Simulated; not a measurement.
**AlBH (quartet): the correlation ladder at scale of all distances = 0.878, 6-31G**

Aim: climb from Hartree-Fock through coupled cluster and multireference methods for AlBH (quartet) at one geometry and basis, and see what each rung misses.

The runs use an electronic-structure code, Gaussian basis; 6-31G, core rule «outside noble gas», up to 6 orbitals frozen.

The runs, in order: UHF; CCSD(T) on ROHF; CCSD(T) on UHF; BCCD(T) on ROHF; CISD as a restricted active space (open shells left free, so some higher excitations enter); CCSDT(Q) on ROHF; CCSDT(Q) on UHF; CISDTQ; CCSDTQ on ROHF; CCSDTQ on UHF; CASSCF and MRCISD+Q, 5 electrons in 5 orbitals; CASSCF and NEVPT2, 5 electrons in 5 orbitals; CASSCF and MRCISD+Q, 7 electrons in 9 orbitals; CASSCF and NEVPT2, 7 electrons in 9 orbitals; Full CI.

20 further runs of the same task are left out: 13 that didn't finish, 7 set aside as unsound or not needed. Runs told in other sessions of the task aren't counted.

## Step 1: The system

The geometry derives from a PBE0/def2-TZVP stationary point (not a proven minimum). All distances are scaled together.

3 atoms, charge 0, spin multiplicity 4.

Atoms are counted from 1 here; the program's logs count them from 0.

Bond lengths: B1–Al2 1.701 Å, Al2–H3 1.385 Å. Angles: B1–Al2–H3 180.0°.

In the tables R marks a restricted open-shell determinant and U an unrestricted one; 'pair' is the active space of 5 electrons in 5 orbitals; 'valence' is the active space of 7 electrons in 9 orbitals; energies count from the table's Hartree-Fock row.

## Step 2: UHF

The input, in.yaml:

```yaml
crystal:
  periodic: [false, false, false]
  atoms:
    - {symbol: B, position_ang: [0.000000, 0.000000, -1.595326]}
    - {symbol: Al, position_ang: [0.000000, 0.000000, 0.105360]}
    - {symbol: H, position_ang: [0.000000, 0.000000, 1.489966]}
basis:
  gaussian: {orbitals: 6-31G}
magnetization: {spin_polarized: true, initial_magnetization: 3}
hamiltonian: {xc: hf}
output: {orbitals: {seedname: orbitals}}
```

Command:

```console
$ dft run in.yaml --threads 1 --pin off --events-out ev --progress --plain --max-ram 2393MiB
```

Output:

```text
Functional definition: HF
  name "HF"
  cite "Fock, Z. Phys. 61, 126 (1930) doi:10.1007/BF01340294"
  parent pbe
  exchange = exact_x
  correlation = 0
296 factors; integrals over basis functions are off by at most 1.1e-4 eV
mean field evaluation 1: about -7262.7714 eV, gradient 6.9e0 eV
mean field evaluation 2: about -7262.8292 eV, gradient 6.9e0 eV
mean field evaluation 4: about -7263.9906 eV, gradient 1.4e0 eV
mean field evaluation 8: about -7264.0539 eV, gradient 8.8e-2 eV
mean field -7264.05412805 eV, -266.9490654530 hartree, gradient 1.9e-5 eV, S^2 3.753275; 0 other end points of the search recorded, 0 dependent functions left out
reference -7264.05412805 eV, -266.9490654530 hartree; 11, 8 occupied and 13, 16 virtual orbitals, 296 factors
Total energy: -7264.05412805 eV, -266.9490654530 hartree
```

Run time: 0.12 s. Hardware: 1 thread of INTEL XEON PLATINUM 8581C at 2.30GHz, shared host.

From the report: ⟨S²⟩ of the determinant 3.753 (pure quartet: 3.75).

## Step 3: CCSD(T) on ROHF

Edit in.yaml of step 2 so:

```diff
@@ -8,4 +8,4 @@
   gaussian: {orbitals: 6-31G}
-magnetization: {spin_polarized: true, initial_magnetization: 3}
-hamiltonian: {xc: hf}
-output: {orbitals: {seedname: orbitals}}
+magnetization: {spin_polarized: false, initial_magnetization: 3}
+correlation: {method: ccsd_t, electrons: outside_noble_gas}
+output: {forces: true}
```

Launched as before.

Output (excerpt; [...] marks lines left out):

```text
Functional definition: HF
  name "HF"
  cite "Fock, Z. Phys. 61, 126 (1930) doi:10.1007/BF01340294"
  parent pbe
[...]
296 factors; integrals over basis functions are off by at most 1.1e-4 eV
[...]
mean field -7264.02972844 eV, -266.9481687842 hartree, gradient 1.3e-6 eV, S^2 3.750000; 0 other end points of the search recorded, 0 dependent functions left out
[...]
6 core orbitals not correlated: weight in the atoms' cores, before any rotation towards them, 1.000 or more for the frozen orbitals, at most 0.000 for the correlated occupied ones
reference -7264.02972844 eV, -266.9481687842 hartree; 5, 2 occupied and 13, 16 virtual orbitals, 296 factors
second order -1.40937462 eV of doubles, -0.01465331 eV of singles
cycle   1  -1.75695298 eV  change   -3.3e-1 eV  update   5.7e-2
[...]
cycle  12  -1.94964743 eV  change    4.0e-7 eV  update   7.8e-7
perturbative correction -0.04511891 eV, -0.0016580894 hartree
[...]
Total energy: -7266.02449479 eV, -267.0214750951 hartree
Atom 0 at     0.000000     0.000000    -1.595326 Å, force    -0.000000     0.000000    -8.081129 eV/Å
Atom 1 at     0.000000     0.000000     0.105360 Å, force    -0.000000    -0.000000     3.612879 eV/Å
Atom 2 at     0.000000     0.000000     1.489966 Å, force     0.000000    -0.000000     4.468249 eV/Å
Dipole moment:     0.000000    -0.000000     0.382961 e Å
```

It took 0.39 s on 1 thread of INTEL XEON PLATINUM 8581C at 2.30GHz, shared host.

From the report: correlation -1.9948 eV; T1 0.023; largest double amplitude 0.08.

## Step 4: CCSD(T) on UHF

Edit in.yaml of step 3 so:

```diff
@@ -8,3 +8,3 @@
   gaussian: {orbitals: 6-31G}
-magnetization: {spin_polarized: false, initial_magnetization: 3}
+magnetization: {spin_polarized: true, initial_magnetization: 3}
 correlation: {method: ccsd_t, electrons: outside_noble_gas}
```

Launched as before.

Output (excerpt; [...] marks lines left out):

```text
Functional definition: HF
  name "HF"
  cite "Fock, Z. Phys. 61, 126 (1930) doi:10.1007/BF01340294"
  parent pbe
[...]
296 factors; integrals over basis functions are off by at most 1.1e-4 eV
[...]
mean field -7264.05412805 eV, -266.9490654530 hartree, gradient 1.3e-6 eV, S^2 3.753275; 0 other end points of the search recorded, 0 dependent functions left out
6 core orbitals not correlated: weight in the atoms' cores, before any rotation towards them, 1.000 or more for the frozen orbitals, at most 0.000 for the correlated occupied ones
reference -7264.05412805 eV, -266.9490654530 hartree; 5, 2 occupied and 13, 16 virtual orbitals, 296 factors
second order -1.40193572 eV of doubles, -0.00000000 eV of singles
cycle   1  -1.73211703 eV  change   -3.3e-1 eV  update   5.7e-2
[...]
cycle  12  -1.92583635 eV  change    2.2e-7 eV  update   8.1e-7
perturbative correction -0.04492845 eV, -0.0016510901 hartree
[...]
Total energy: -7266.02489285 eV, -267.0214897238 hartree
Atom 0 at     0.000000     0.000000    -1.595326 Å, force     0.000000     0.000000    -8.080369 eV/Å
Atom 1 at     0.000000     0.000000     0.105360 Å, force    -0.000000    -0.000000     3.612156 eV/Å
Atom 2 at     0.000000     0.000000     1.489966 Å, force     0.000000    -0.000000     4.468213 eV/Å
Dipole moment:     0.000000    -0.000000     0.383152 e Å
```

Wall time 0.85 s (1 thread of INTEL XEON PLATINUM 8581C at 2.30GHz, shared host).

From the report: ⟨S²⟩ of the determinant 3.753 (pure quartet: 3.75); correlation -1.9708 eV; T1 0.020; largest double amplitude 0.08.

## Step 5: BCCD(T) on ROHF

Edit in.yaml of step 4 so:

```diff
@@ -8,4 +8,3 @@
   gaussian: {orbitals: 6-31G}
-magnetization: {spin_polarized: true, initial_magnetization: 3}
-correlation: {method: ccsd_t, electrons: outside_noble_gas}
-output: {forces: true}
+magnetization: {spin_polarized: false, initial_magnetization: 3}
+correlation: {method: bccd_t, electrons: outside_noble_gas}
```

The command is unchanged.

Output (excerpt; [...] marks lines left out):

```text
Functional definition: HF
  name "HF"
  cite "Fock, Z. Phys. 61, 126 (1930) doi:10.1007/BF01340294"
  parent pbe
[...]
296 factors; integrals over basis functions are off by at most 1.1e-4 eV
[...]
mean field -7264.02972844 eV, -266.9481687842 hartree, gradient 1.3e-6 eV, S^2 3.750000; 0 other end points of the search recorded, 0 dependent functions left out
[...]
6 core orbitals not correlated: weight in the atoms' cores, before any rotation towards them, 1.000 or more for the frozen orbitals, at most 0.000 for the correlated occupied ones
reference -7264.02972844 eV, -266.9481687842 hartree; 5, 2 occupied and 13, 16 virtual orbitals, 296 factors
second order -1.40937462 eV of doubles, -0.01465331 eV of singles
cycle   1  -1.76747446 eV  change   -3.4e-1 eV  update   5.7e-2
[...]
cycle  11  -1.94616298 eV  change   -1.7e-6 eV  update   2.9e-6
perturbative correction -0.04789060 eV, -0.0017599471 hartree
Total energy: -7266.02378203 eV, -267.0214489016 hartree
```

Wall time 0.6 s (1 thread of INTEL XEON PLATINUM 8581C at 2.30GHz, shared host).

From the report: correlation -1.9941 eV; largest double amplitude 0.08.

## Step 6: CISD as a restricted active space (open shells left free, so some higher excitations enter)

Edit in.yaml of step 5 so:

```diff
@@ -9,2 +9,2 @@
 magnetization: {spin_polarized: false, initial_magnetization: 3}
-correlation: {method: bccd_t, electrons: outside_noble_gas}
+correlation: {active_space: {ras: {orbitals: [2, 3, 13], electrons: 7, max_holes: 2, max_particles: 2}, fixed_orbitals: true}}
```

Launched as before.

Output:

```text
Functional definition: HF
  name "HF"
  cite "Fock, Z. Phys. 61, 126 (1930) doi:10.1007/BF01340294"
  parent pbe
  exchange = exact_x
  correlation = 0
296 factors; integrals over basis functions are off by at most 1.1e-4 eV
mean field evaluation 1: about -7262.5663 eV, gradient 8.2e0 eV
mean field evaluation 2: about -7262.6120 eV, gradient 8.3e0 eV
mean field evaluation 4: about -7263.9909 eV, gradient 1.2e0 eV
mean field evaluation 8: about -7264.0296 eV, gradient 6.6e-2 eV
mean field evaluation 16: about -7264.0297 eV, gradient 1.3e-6 eV
mean field -7264.02972844 eV, -266.9481687842 hartree, gradient 1.3e-6 eV, S^2 3.750000; 0 other end points of the search recorded, 0 dependent functions left out
reference -7264.02972844 eV, -266.9481687842 hartree; 11, 8 occupied and 13, 16 virtual orbitals, 296 factors
state -7265.93232804 eV, -267.0180880296 hartree
Total energy: -7265.93232804 eV, -267.0180880296 hartree
```

Run time: 0.87 s. Hardware: 1 thread of INTEL XEON PLATINUM 8581C at 2.30GHz, shared host.

From the report: 2,664 determinants.

## Step 7: CCSDT(Q) on ROHF

Edit in.yaml of step 6 so:

```diff
@@ -9,2 +9,2 @@
 magnetization: {spin_polarized: false, initial_magnetization: 3}
-correlation: {active_space: {ras: {orbitals: [2, 3, 13], electrons: 7, max_holes: 2, max_particles: 2}, fixed_orbitals: true}}
+correlation: {method: ccsdt_q, electrons: outside_noble_gas}
```

The command is unchanged.

Output (excerpt; [...] marks lines left out):

```text
Functional definition: HF
  name "HF"
  cite "Fock, Z. Phys. 61, 126 (1930) doi:10.1007/BF01340294"
  parent pbe
[...]
494 factors; integrals over basis functions are off by at most 2.1e-7 eV
[...]
mean field -7264.02991477 eV, -266.9481756316 hartree, gradient 1.3e-6 eV, S^2 3.750000; 0 other end points of the search recorded, 0 dependent functions left out
6 core orbitals not correlated: weight in the atoms' cores, before any rotation towards them, 1.000 or more for the frozen orbitals, at most 0.000 for the correlated occupied ones
reference -7264.02991477 eV, -266.9481756316 hartree; 5, 2 occupied and 13, 16 virtual orbitals, 494 factors
second order -1.40938557 eV of doubles, -0.01465324 eV of singles
cycle   1  -1.75696442 eV  change   -3.3e-1 eV  update   6.1e-2
[...]
cycle  15  -2.01311642 eV  change    7.1e-7 eV  update   4.8e-7
perturbative correction -0.00327292 eV, -0.0001202776 hartree
Total energy: -7266.04630411 eV, -267.0222765731 hartree
```

Run time: 1.4 s. Hardware: 1 thread of INTEL XEON PLATINUM 8581C at 2.30GHz, shared host.

From the report: correlation -2.0164 eV; T1 0.023; largest double amplitude 0.08.

## Step 8: CCSDT(Q) on UHF

Edit in.yaml of step 7 so:

```diff
@@ -8,3 +8,3 @@
   gaussian: {orbitals: 6-31G}
-magnetization: {spin_polarized: false, initial_magnetization: 3}
+magnetization: {spin_polarized: true, initial_magnetization: 3}
 correlation: {method: ccsdt_q, electrons: outside_noble_gas}
```

The command is unchanged.

Output (excerpt; [...] marks lines left out):

```text
Functional definition: HF
  name "HF"
  cite "Fock, Z. Phys. 61, 126 (1930) doi:10.1007/BF01340294"
  parent pbe
[...]
494 factors; integrals over basis functions are off by at most 2.1e-7 eV
[...]
mean field -7264.05431444 eV, -266.9490723026 hartree, gradient 1.6e-6 eV, S^2 3.753275; 0 other end points of the search recorded, 0 dependent functions left out
6 core orbitals not correlated: weight in the atoms' cores, before any rotation towards them, 1.000 or more for the frozen orbitals, at most 0.000 for the correlated occupied ones
reference -7264.05431444 eV, -266.9490723026 hartree; 5, 2 occupied and 13, 16 virtual orbitals, 494 factors
second order -1.40194665 eV of doubles, -0.00000000 eV of singles
cycle   1  -1.73212846 eV  change   -3.3e-1 eV  update   6.0e-2
[...]
cycle  16  -1.98907165 eV  change    2.5e-7 eV  update   2.5e-7
perturbative correction -0.00334132 eV, -0.0001227914 hartree
Total energy: -7266.04672741 eV, -267.0222921289 hartree
```

Wall time 1.3 s (1 thread of INTEL XEON PLATINUM 8581C at 2.30GHz, shared host).

From the report: ⟨S²⟩ of the determinant 3.753 (pure quartet: 3.75); correlation -1.9924 eV; T1 0.021; largest double amplitude 0.08.

## Step 9: CISDTQ

Edit in.yaml of step 8 so:

```diff
@@ -8,3 +8,3 @@
   gaussian: {orbitals: 6-31G}
-magnetization: {spin_polarized: true, initial_magnetization: 3}
-correlation: {method: ccsdt_q, electrons: outside_noble_gas}
+magnetization: {spin_polarized: false, initial_magnetization: 3}
+correlation: {active_space: {ras: {orbitals: [2, 3, 13], electrons: 7, max_holes: 4, max_particles: 4}, fixed_orbitals: true}}
```

Same command.

Output:

```text
Functional definition: HF
  name "HF"
  cite "Fock, Z. Phys. 61, 126 (1930) doi:10.1007/BF01340294"
  parent pbe
  exchange = exact_x
  correlation = 0
296 factors; integrals over basis functions are off by at most 1.1e-4 eV
mean field evaluation 1: about -7262.5663 eV, gradient 8.2e0 eV
mean field evaluation 2: about -7262.6120 eV, gradient 8.3e0 eV
mean field evaluation 4: about -7263.9909 eV, gradient 1.2e0 eV
mean field evaluation 8: about -7264.0296 eV, gradient 6.6e-2 eV
mean field evaluation 16: about -7264.0297 eV, gradient 1.3e-6 eV
mean field -7264.02972844 eV, -266.9481687842 hartree, gradient 1.3e-6 eV, S^2 3.750000; 0 other end points of the search recorded, 0 dependent functions left out
reference -7264.02972844 eV, -266.9481687842 hartree; 11, 8 occupied and 13, 16 virtual orbitals, 296 factors
state -7266.04554551 eV, -267.0222486950 hartree
Total energy: -7266.04554551 eV, -267.0222486950 hartree
```

Run time: 3.7 s. Hardware: 1 thread of INTEL XEON PLATINUM 8581C at 2.30GHz, shared host.

From the report: 95,829 determinants.

## Step 10: CCSDTQ on ROHF

Edit in.yaml of step 9 so:

```diff
@@ -9,2 +9,2 @@
 magnetization: {spin_polarized: false, initial_magnetization: 3}
-correlation: {active_space: {ras: {orbitals: [2, 3, 13], electrons: 7, max_holes: 4, max_particles: 4}, fixed_orbitals: true}}
+correlation: {method: ccsdtq, electrons: outside_noble_gas}
```

Launched as before.

Output (excerpt; [...] marks lines left out):

```text
Functional definition: HF
  name "HF"
  cite "Fock, Z. Phys. 61, 126 (1930) doi:10.1007/BF01340294"
  parent pbe
[...]
494 factors; integrals over basis functions are off by at most 2.1e-7 eV
[...]
mean field -7264.02991477 eV, -266.9481756316 hartree, gradient 1.3e-6 eV, S^2 3.750000; 0 other end points of the search recorded, 0 dependent functions left out
6 core orbitals not correlated: weight in the atoms' cores, before any rotation towards them, 1.000 or more for the frozen orbitals, at most 0.000 for the correlated occupied ones
reference -7264.02991477 eV, -266.9481756316 hartree; 5, 2 occupied and 13, 16 virtual orbitals, 494 factors
second order -1.40938557 eV of doubles, -0.01465324 eV of singles
cycle   1  -1.75696442 eV  change   -3.3e-1 eV  update   6.1e-2
[...]
cycle  16  -2.01736540 eV  change    4.0e-7 eV  update   3.5e-7
Total energy: -7266.04728017 eV, -267.0223124425 hartree
```

Wall time 8 s (1 thread of INTEL XEON PLATINUM 8581C at 2.30GHz, shared host).

From the report: correlation -2.0174 eV; T1 0.023; largest double amplitude 0.08.

## Step 11: CCSDTQ on UHF

Edit in.yaml of step 10 so:

```diff
@@ -8,3 +8,3 @@
   gaussian: {orbitals: 6-31G}
-magnetization: {spin_polarized: false, initial_magnetization: 3}
+magnetization: {spin_polarized: true, initial_magnetization: 3}
 correlation: {method: ccsdtq, electrons: outside_noble_gas}
```

Launched as before.

Output (excerpt; [...] marks lines left out):

```text
Functional definition: HF
  name "HF"
  cite "Fock, Z. Phys. 61, 126 (1930) doi:10.1007/BF01340294"
  parent pbe
[...]
494 factors; integrals over basis functions are off by at most 2.1e-7 eV
[...]
mean field -7264.05431444 eV, -266.9490723026 hartree, gradient 1.6e-6 eV, S^2 3.753275; 0 other end points of the search recorded, 0 dependent functions left out
6 core orbitals not correlated: weight in the atoms' cores, before any rotation towards them, 1.000 or more for the frozen orbitals, at most 0.000 for the correlated occupied ones
reference -7264.05431444 eV, -266.9490723026 hartree; 5, 2 occupied and 13, 16 virtual orbitals, 494 factors
second order -1.40194665 eV of doubles, -0.00000000 eV of singles
cycle   1  -1.73212846 eV  change   -3.3e-1 eV  update   6.0e-2
[...]
cycle  16  -1.99332328 eV  change    4.1e-7 eV  update   3.5e-7
Total energy: -7266.04763772 eV, -267.0223255821 hartree
```

It took 8 s on 1 thread of INTEL XEON PLATINUM 8581C at 2.30GHz, shared host.

From the report: ⟨S²⟩ of the determinant 3.753 (pure quartet: 3.75); correlation -1.9933 eV; T1 0.021; largest double amplitude 0.09.

## Step 12: CASSCF and MRCISD+Q, 5 electrons in 5 orbitals

Edit in.yaml of step 11 so:

```diff
@@ -8,3 +8,3 @@
   gaussian: {orbitals: 6-31G}
-magnetization: {spin_polarized: true, initial_magnetization: 3}
-correlation: {method: ccsdtq, electrons: outside_noble_gas}
+magnetization: {spin_polarized: false, initial_magnetization: 3}
+correlation: {method: fic_mrcisd_q, electrons: outside_noble_gas, active_space: {window: {electrons: 5, orbitals: 5}}}
```

The command is unchanged.

Output (excerpt; [...] marks lines left out):

```text
Functional definition: HF
  name "HF"
  cite "Fock, Z. Phys. 61, 126 (1930) doi:10.1007/BF01340294"
  parent pbe
[...]
296 factors; integrals over basis functions are off by at most 1.1e-4 eV
[...]
mean field -7264.02972844 eV, -266.9481687842 hartree, gradient 1.3e-6 eV, S^2 3.750000; 0 other end points of the search recorded, 0 dependent functions left out
reference -7264.02972844 eV, -266.9481687842 hartree; 11, 8 occupied and 13, 16 virtual orbitals, 296 factors
state -7264.41037949 eV, -266.9621574522 hartree
contracted CI cycle   1: correlation 0.00000000 eV, 0.0000000000 hartree, residual 7.27e0 eV
contracted CI cycle   2: correlation -1.44760571 eV, -0.0531985287 hartree, residual 1.47e0 eV
contracted CI cycle   3: correlation -1.52195459 eV, -0.0559307996 hartree, residual 5.55e-1 eV
contracted CI cycle   4: correlation -1.53111998 eV, -0.0562676213 hartree, residual 2.25e-1 eV
contracted CI cycle   5: correlation -1.53242624 eV, -0.0563156255 hartree, residual 8.21e-2 eV
contracted CI cycle   6: correlation -1.53259060 eV, -0.0563216656 hartree, residual 3.21e-2 eV
contracted CI cycle   7: correlation -1.53261605 eV, -0.0563226012 hartree, residual 1.29e-2 eV
contracted CI cycle   8: correlation -1.53262086 eV, -0.0563227778 hartree, residual 4.99e-3 eV
contracted CI cycle   9: correlation -1.53262161 eV, -0.0563228053 hartree, residual 2.15e-3 eV
contracted CI cycle  10: correlation -1.53262174 eV, -0.0563228102 hartree, residual 9.42e-4 eV
state -7264.41037949 eV, -266.9621574522 hartree; corrected -7266.03125456 eV, -267.0217235122 hartree
Total energy: -7266.03125456 eV, -267.0217235122 hartree
```

It took 0.42 s on 1 thread of INTEL XEON PLATINUM 8581C at 2.30GHz, shared host.

From the report: 11 determinants; active occupations 1.98, 1.00, 1.00, 1.00, 0.02.

## Step 13: CASSCF and NEVPT2, 5 electrons in 5 orbitals

Edit in.yaml of step 12 so:

```diff
@@ -9,2 +9,2 @@
 magnetization: {spin_polarized: false, initial_magnetization: 3}
-correlation: {method: fic_mrcisd_q, electrons: outside_noble_gas, active_space: {window: {electrons: 5, orbitals: 5}}}
+correlation: {method: sc_nevpt2, electrons: outside_noble_gas, active_space: {window: {electrons: 5, orbitals: 5}}}
```

Launched as before.

Output:

```text
Functional definition: HF
  name "HF"
  cite "Fock, Z. Phys. 61, 126 (1930) doi:10.1007/BF01340294"
  parent pbe
  exchange = exact_x
  correlation = 0
296 factors; integrals over basis functions are off by at most 1.1e-4 eV
mean field evaluation 1: about -7262.5663 eV, gradient 8.2e0 eV
mean field evaluation 2: about -7262.6120 eV, gradient 8.3e0 eV
mean field evaluation 4: about -7263.9909 eV, gradient 1.2e0 eV
mean field evaluation 8: about -7264.0296 eV, gradient 6.6e-2 eV
mean field evaluation 16: about -7264.0297 eV, gradient 1.3e-6 eV
mean field -7264.02972844 eV, -266.9481687842 hartree, gradient 1.3e-6 eV, S^2 3.750000; 0 other end points of the search recorded, 0 dependent functions left out
reference -7264.02972844 eV, -266.9481687842 hartree; 11, 8 occupied and 13, 16 virtual orbitals, 296 factors
state -7264.41037949 eV, -266.9621574522 hartree
state -7264.41037949 eV, -266.9621574522 hartree; corrected -7265.43774108 eV, -266.9999122941 hartree
Total energy: -7265.43774108 eV, -266.9999122941 hartree
```

Run time: 0.18 s. Hardware: 1 thread of INTEL XEON PLATINUM 8581C at 2.30GHz, shared host.

From the report: 11 determinants; active occupations 1.98, 1.00, 1.00, 1.00, 0.02.

[end of part 1 of 2]

Hardware for the timed runs behind this: one thread of Intel Xeon Platinum 8581C. The machines were shared with other jobs. The program was a development build.
